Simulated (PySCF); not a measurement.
**(CH3)2CHCH2F: NMR shifts at several levels of theory, part 1 of 2**

How much do the NMR shifts of (CH3)2CHCH2F (`CC(C)CF`) depend on the level of theory, and what does each level cost?

Computed with PySCF 2.14.0, with density-fitted response routines of our own, on a single molecule in the gas phase. Atoms count from 0, in the outputs and in this text.

**Experimental background.**

G. Saielli, R. Bini, A. Bagno, Computational 19F NMR. 2. Organic compounds, RSC Adv. 2014, ESI (exp. from Berger-Braun-Kalinowski 1994 and Everett 1995) reports: ¹⁹F shift of F4 against CFCl3 (phase not stated) -220.3 ppm.

The results are compared with them further down.

## Step 1: The molecule as given

14 atoms, charge 0, multiplicity 1; geometry from: MMFF94s.

Bonds of the start (Å): C0–C1 1.53, C1–C2 1.53, C1–C3 1.53, C3–F4 1.36, C0–H5 1.10, C0–H6 1.10, C0–H7 1.10, C1–H8 1.10, C2–H9 1.10, C2–H10 1.10, C2–H11 1.10, C3–H12 1.09, C3–H13 1.09.

## Step 2: Geometry optimisation at PBE0-D3(BJ)/def2-SVP

The job: settings as JSON, then the geometry in Å.

```
{"job": {"xc": "PBE0", "basis": "def2-SVP", "d3": "d3bj", "grid": 1, "kind": "geom"}, "charge": 0, "multiplicity": 1}
C     -0.324736     1.344190    -0.432480
C      0.064929     0.128792     0.407004
C     -1.059672    -0.905097     0.396526
C      1.367182    -0.484136    -0.101533
F      1.205717    -0.904222    -1.384458
H     -0.502434     1.068757    -1.477601
H      0.467134     2.100359    -0.411478
H     -1.238695     1.806644    -0.044903
H      0.220955     0.458985     1.441218
H     -1.264556    -1.263745    -0.617926
H     -1.984665    -0.476410     0.796544
H     -0.797473    -1.769988     1.014995
H      2.183440     0.244542    -0.086557
H      1.662874    -1.348671     0.500648
```

Run with:

```sh
OMP_NUM_THREADS=1 python probes_run.py task.json out
```

The driver reads the jobs from task.json and runs them one after another.

The program printed:

```text
step   0  E = -257.21300125  max force = 0.013415
step   1  E = -257.21394211  max force = 0.001485
step   2  E = -257.21398693  max force = 0.000557
step   3  E = -257.21398967  max force = 0.000317
optimisation converged
```

Run time: 16 s. Hardware: 1 thread, shared host.

Relaxation path:

```
step  energy from step 0 (eV)  largest force component (eV/Å)
   0                   0.0000                          0.6898
   1                  -0.0256                          0.0764
   2                  -0.0268                          0.0286
   3                  -0.0269                          0.0163
```

Distances of close pairs at the start and the end, largest changes first:

```
  bond  before (Å)  after (Å)  change (Å)
 C3–F4       1.360      1.377      +0.018
C3–H12       1.094      1.104      +0.010
C3–H13       1.094      1.104      +0.010
 C1–C3       1.526      1.517      -0.009
 C1–H8       1.097      1.106      +0.009
 C0–H6       1.095      1.101      +0.006
C2–H11       1.095      1.101      +0.006
 C2–H9       1.095      1.101      +0.005
```

The next job starts from the end point, and lists it.

```
                         at the end point                value
  point group (found at 0.08 Å tolerance)                   Cs
rotational constants (GHz, main isotopes)  6.300, 4.013, 3.199
                        dipole moment (D)                 1.64
```

## Step 3: Shielding tensors: PBE0/cc-pVDZ

The job: settings as JSON, then the geometry in Å.

```
{"job": {"kind": "nmr", "xc": "PBE0", "basis": "cc-pVDZ", "pop": true}, "charge": 0, "multiplicity": 1}
C     -0.312782     1.362048    -0.411530
C      0.069720     0.122836     0.390530
C     -1.064038    -0.895942     0.430793
C      1.342056    -0.502708    -0.149051
F      1.157964    -0.929847    -1.445467
H     -0.497674     1.095672    -1.463382
H      0.487704     2.118253    -0.392458
H     -1.226625     1.827439    -0.012674
H      0.303059     0.431962     1.426459
H     -1.285044    -1.262679    -0.583206
H     -1.983852    -0.451831     0.840001
H     -0.802862    -1.766278     1.053072
H      2.171876     0.225778    -0.143327
H      1.639648    -1.374842     0.459294
```

With the program's defaults for keys left out, this is: GIAO PBE0/cc-pVDZ NMR shielding, non-relativistic, gas phase.

The program printed:

```text
coarse grid: 11016 points
cycle   1  E = -257.3426810391  dE =  3.016e-01  |g| = 5.209e-01  |ddm| = 6.258e+00
cycle   2  E = -257.3140124933  dE =  2.867e-02  |g| = 6.747e-01  |ddm| = 1.688e+00
cycle   3  E = -257.3977843114  dE = -8.377e-02  |g| = 5.275e-02  |ddm| = 8.953e-01
cycle   4  E = -257.3982164701  dE = -4.322e-04  |g| = 2.537e-02  |ddm| = 1.098e-01
cycle   5  E = -257.3983628852  dE = -1.464e-04  |g| = 4.125e-03  |ddm| = 4.394e-02
cycle   6  E = -257.3983664915  dE = -3.606e-06  |g| = 1.200e-03  |ddm| = 6.813e-03
final grid: 104784 points
cycle   7  E = -257.4054363535  dE = -2.504e-05  |g| = 9.040e-03  |ddm| = 5.403e-02
cycle   8  E = -257.4054247816  dE =  1.157e-05  |g| = 1.173e-02  |ddm| = 3.279e-02
cycle   9  E = -257.4054566073  dE = -3.183e-05  |g| = 8.719e-04  |ddm| = 1.769e-02
cycle  10  E = -257.4054567407  dE = -1.335e-07  |g| = 2.075e-04  |ddm| = 1.439e-03
cycle  11  E = -257.4054567483  dE = -7.533e-09  |g| = 3.804e-05  |ddm| = 2.856e-04
cycle  12  E = -257.4054567486  dE = -3.049e-10  |g| = 1.482e-05  |ddm| = 7.675e-05
converged SCF energy = -257.4054567486

GIAO shielding tensors (ppm)
atom      isotropic    diamagn.    paramagn.     s11        s22        s33       span
  0 C      176.499     245.620     -69.121    157.072    175.334    197.090     40.019
  1 C      162.942     244.919     -81.977    157.374    161.759    169.694     12.320
  2 C      176.497     245.620     -69.123    157.087    175.327    197.077     39.991
  3 C      111.449     242.629    -131.179     82.033    101.984    150.331     68.298
  4 F      439.194     471.772     -32.579    405.637    453.021    458.923     53.286
  5 H       30.007      30.590      -0.583     26.418     29.003     34.600      8.182
  6 H       30.401      29.899       0.502     26.377     27.678     37.149     10.773
  7 H       30.463      29.970       0.493     26.210     28.804     36.375     10.165
  8 H       30.015      31.539      -1.525     26.240     28.210     35.594      9.354
  9 H       30.006      30.592      -0.586     26.418     29.005     34.595      8.177
 10 H       30.462      29.970       0.492     26.215     28.796     36.376     10.161
 11 H       30.402      29.902       0.500     26.374     27.683     37.149     10.775
 12 H       27.101      29.508      -2.407     23.178     26.945     31.180      8.002
 13 H       27.101      29.508      -2.407     23.170     26.946     31.187      8.016
```

Run time: 8.1 s. Hardware: 1 thread, shared host.

Shifts follow as δ = σ(reference) − σ, with reference shieldings (ppm) from runs at the same level and on the same kind of geometry: ¹H TMS 31.29, ¹³C TMS 196.8, ¹⁹F CFCl3 200.9. The references are single molecules in the gas phase, so shifts against H2O, NH3, PH3, H3PO4 or CFCl3 are not on the usual liquid scales and can be off by tens of ppm. Atoms listed in one row are averaged.

```
                   atoms                         environment  σ (ppm)  δ (ppm)  measured
                      C3                 sp3 CH2 bonded to F    111.4     85.3         –
                      C1                              sp3 CH    162.9     33.8         –
                  C0, C2                       methyl carbon    176.5     20.3         –
                H12, H13  hydrogen on an sp3 CH2 bonded to F    27.10     4.19         –
                      H8               hydrogen on an sp3 CH    30.01     1.28         –
H5, H6, H7, H9, H10, H11         hydrogen on a methyl carbon    30.29     1.00         –
                      F4           fluorine on an sp3 carbon    439.2   -238.3    -220.3
```

Measured data from: G. Saielli, R. Bini, A. Bagno, Computational 19F NMR. 2. Organic compounds, RSC Adv. 2014, ESI (exp. from Berger-Braun-Kalinowski 1994 and Everett 1995), against CFCl3.

The run also stored atomic charges by several schemes (e):

```
 atoms  Mulliken    IAO  Hirshfeld  ESP fit
C0, C2     -0.04  -0.41      -0.11    -0.43
    C1     -0.25  -0.10      -0.02     0.39
    C3      0.25   0.05       0.02    -0.04
    F4     -0.25  -0.32      -0.11    -0.20
```

Mayer bond orders: C0–C1 1.06, C1–C2 1.06, C1–C3 1.05, C3–F4 1.02.

## Step 4: Shielding tensors: PBE0/cc-pVTZ

Same as in step 3 but for these lines:

```diff
@@ -1,2 +1,2 @@
-{"job": {"kind": "nmr", "xc": "PBE0", "basis": "cc-pVDZ", "pop": true}, "charge": 0, "multiplicity": 1}
+{"job": {"kind": "nmr", "xc": "PBE0", "basis": "cc-pVTZ", "pop": true}, "charge": 0, "multiplicity": 1}
 C     -0.312782     1.362048    -0.411530
```

Level: GIAO PBE0/cc-pVTZ NMR shielding, non-relativistic, gas phase.

The program printed:

```text
coarse grid: 11016 points
cycle   1  E = -257.4370017766  dE =  2.567e-01  |g| = 5.344e-01  |ddm| = 7.003e+00
cycle   2  E = -257.4023561392  dE =  3.465e-02  |g| = 7.269e-01  |ddm| = 1.767e+00
cycle   3  E = -257.4928666787  dE = -9.051e-02  |g| = 6.138e-02  |ddm| = 9.971e-01
cycle   4  E = -257.4933642147  dE = -4.975e-04  |g| = 3.148e-02  |ddm| = 1.244e-01
cycle   5  E = -257.4935622494  dE = -1.980e-04  |g| = 5.395e-03  |ddm| = 4.927e-02
cycle   6  E = -257.4935680069  dE = -5.758e-06  |g| = 1.387e-03  |ddm| = 8.464e-03
final grid: 104784 points
cycle   7  E = -257.4880345031  dE = -9.417e-05  |g| = 9.094e-03  |ddm| = 1.236e-01
cycle   8  E = -257.4880232698  dE =  1.123e-05  |g| = 1.170e-02  |ddm| = 3.258e-02
cycle   9  E = -257.4880534409  dE = -3.017e-05  |g| = 1.069e-03  |ddm| = 1.705e-02
cycle  10  E = -257.4880535869  dE = -1.460e-07  |g| = 3.834e-04  |ddm| = 1.751e-03
cycle  11  E = -257.4880536108  dE = -2.389e-08  |g| = 6.641e-05  |ddm| = 5.829e-04
cycle  12  E = -257.4880536116  dE = -8.320e-10  |g| = 2.216e-05  |ddm| = 1.141e-04
converged SCF energy = -257.4880536116

GIAO shielding tensors (ppm)
atom      isotropic    diamagn.    paramagn.     s11        s22        s33       span
  0 C      167.838     243.255     -75.417    147.664    166.172    189.678     42.014
  1 C      154.139     242.311     -88.173    148.328    152.916    161.172     12.843
  2 C      167.840     243.252     -75.413    147.683    166.169    189.666     41.983
  3 C       98.456     235.843    -137.386     68.207     87.340    139.821     71.614
  4 F      435.156     470.694     -35.538    404.700    446.255    454.513     49.813
  5 H       30.008      29.929       0.079     26.443     29.023     34.559      8.116
  6 H       30.367      29.946       0.421     26.306     27.578     37.218     10.911
  7 H       30.434      30.017       0.417     26.141     28.722     36.438     10.297
  8 H       29.758      30.516      -0.758     25.996     27.847     35.429      9.433
  9 H       30.007      29.932       0.075     26.443     29.025     34.552      8.109
 10 H       30.432      30.020       0.412     26.147     28.713     36.438     10.292
 11 H       30.368      29.947       0.421     26.304     27.584     37.217     10.913
 12 H       27.037      29.189      -2.152     23.080     26.986     31.045      7.966
 13 H       27.038      29.192      -2.154     23.073     26.988     31.052      7.979
```

Run time: 30 s. Hardware: 1 thread, shared host.

In short: δ C3 88.8, C1 33.2, C0 19.5, F4 -252.6, H12 4.25, H8 1.53 ppm (means over like atoms).

## Step 5: NMR shieldings: PBE0/aug-cc-pVDZ

Same as in step 4 but for these lines:

```diff
@@ -1,2 +1,2 @@
-{"job": {"kind": "nmr", "xc": "PBE0", "basis": "cc-pVTZ", "pop": true}, "charge": 0, "multiplicity": 1}
+{"job": {"kind": "nmr", "xc": "PBE0", "basis": "aug-cc-pVDZ", "pop": true}, "charge": 0, "multiplicity": 1}
 C     -0.312782     1.362048    -0.411530
```

Method: GIAO PBE0/aug-cc-pVDZ NMR shielding, non-relativistic, gas phase.

The program printed:

```text
coarse grid: 11016 points
cycle   1  E = -257.3674305971  dE =  2.870e-01  |g| = 4.869e-01  |ddm| = 8.660e+00
cycle   2  E = -257.3363561826  dE =  3.107e-02  |g| = 6.552e-01  |ddm| = 1.895e+00
cycle   3  E = -257.4179138626  dE = -8.156e-02  |g| = 5.979e-02  |ddm| = 1.012e+00
cycle   4  E = -257.4184525931  dE = -5.387e-04  |g| = 2.613e-02  |ddm| = 1.386e-01
cycle   5  E = -257.4186001131  dE = -1.475e-04  |g| = 4.663e-03  |ddm| = 5.745e-02
cycle   6  E = -257.4186046650  dE = -4.552e-06  |g| = 1.315e-03  |ddm| = 1.148e-02
final grid: 104784 points
cycle   7  E = -257.4257795228  dE = -3.853e-05  |g| = 9.010e-03  |ddm| = 1.894e-01
cycle   8  E = -257.4257672269  dE =  1.230e-05  |g| = 1.182e-02  |ddm| = 4.568e-02
cycle   9  E = -257.4257996112  dE = -3.238e-05  |g| = 9.878e-04  |ddm| = 2.158e-02
cycle  10  E = -257.4257997739  dE = -1.627e-07  |g| = 2.704e-04  |ddm| = 1.822e-03
cycle  11  E = -257.4257997866  dE = -1.270e-08  |g| = 5.216e-05  |ddm| = 5.403e-04
cycle  12  E = -257.4257997872  dE = -5.745e-10  |g| = 1.926e-05  |ddm| = 1.720e-04
converged SCF energy = -257.4257997872

GIAO shielding tensors (ppm)
atom      isotropic    diamagn.    paramagn.     s11        s22        s33       span
  0 C      176.388     206.721     -30.333    156.804    175.479    196.880     40.076
  1 C      160.243     199.982     -39.739    154.022    158.979    167.727     13.705
  2 C      176.390     206.676     -30.286    156.824    175.473    196.872     40.048
  3 C      110.310     208.103     -97.792     80.298     99.810    150.823     70.525
  4 F      437.143     472.672     -35.529    406.745    446.255    458.428     51.682
  5 H       30.024      22.489       7.536     26.508     29.048     34.518      8.010
  6 H       30.386      26.299       4.087     26.351     27.662     37.145     10.794
  7 H       30.454      26.281       4.173     26.197     28.773     36.391     10.193
  8 H       29.773      26.442       3.331     26.078     27.766     35.475      9.397
  9 H       30.023      22.465       7.558     26.509     29.050     34.511      8.002
 10 H       30.453      26.284       4.169     26.203     28.764     36.392     10.189
 11 H       30.387      26.281       4.106     26.348     27.669     37.144     10.796
 12 H       26.982      27.059      -0.077     23.037     26.951     30.957      7.920
 13 H       26.983      27.048      -0.065     23.031     26.953     30.965      7.934
```

It took 18 s on 1 thread, shared host.

This run: δ C3 84.8, C1 34.9, C0 18.7, F4 -243.0, H12 4.41, H8 1.62 ppm (means over like atoms).

(Continued in part 2 of 2.)
